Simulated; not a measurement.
# 1T (CdI2-type) SnS₂

All values below come from r²SCAN+SOC (PAW).

Settings: plane-wave cutoff 560 eV, 12×12×6 k mesh (along the axes of the cell as run), Fermi–Dirac smearing 0.01 eV, PAW data made under PBE.

Cell: relaxed at this level.

```
Property                                                  Value
-------------------------------------------  ------------------
equilibrium volume per atom                       24.44 Å³/atom
bulk modulus                                           11.7 GPa
equilibrium lattice constant a                          3.673 Å
lattice parameter c                                     6.272 Å
band gap                                     1.89 eV (indirect)
smallest direct gap on the k points sampled             2.22 eV
direct gap at Γ                                         2.63 eV
```

Measured, for comparison: band gap 2.18 eV (temperature not stated, not corrected to a static lattice, indirect; as tabulated in Gonzalez and Oleynik (2016), arXiv:1609.04381); lattice constant a 3.646 Å (room temperature, not corrected to a static lattice, our sources range from 3.640 to 3.650; as tabulated in Lima et al. (2018), arXiv:1803.05430); lattice parameter c 5.893 Å (room temperature, not corrected to a static lattice; as tabulated in Lima et al. (2018), arXiv:1803.05430). Computed (rounded) less measured: band gap -0.29 eV, lattice constant a +0.7 % (+0.6 % to +0.9 % over the range), lattice parameter c +6.4 %.

Note: for a layered or molecular solid the relaxed cell lies over 5 % above the published volume, where the minimum can be shallow; the cell comes from a level without a dispersion term, which matters for the spacing of layers, chains or molecules; the bulk modulus comes from volumes at which shape and atoms were relaxed.

The program is a quantum-chemistry and plane-wave code.
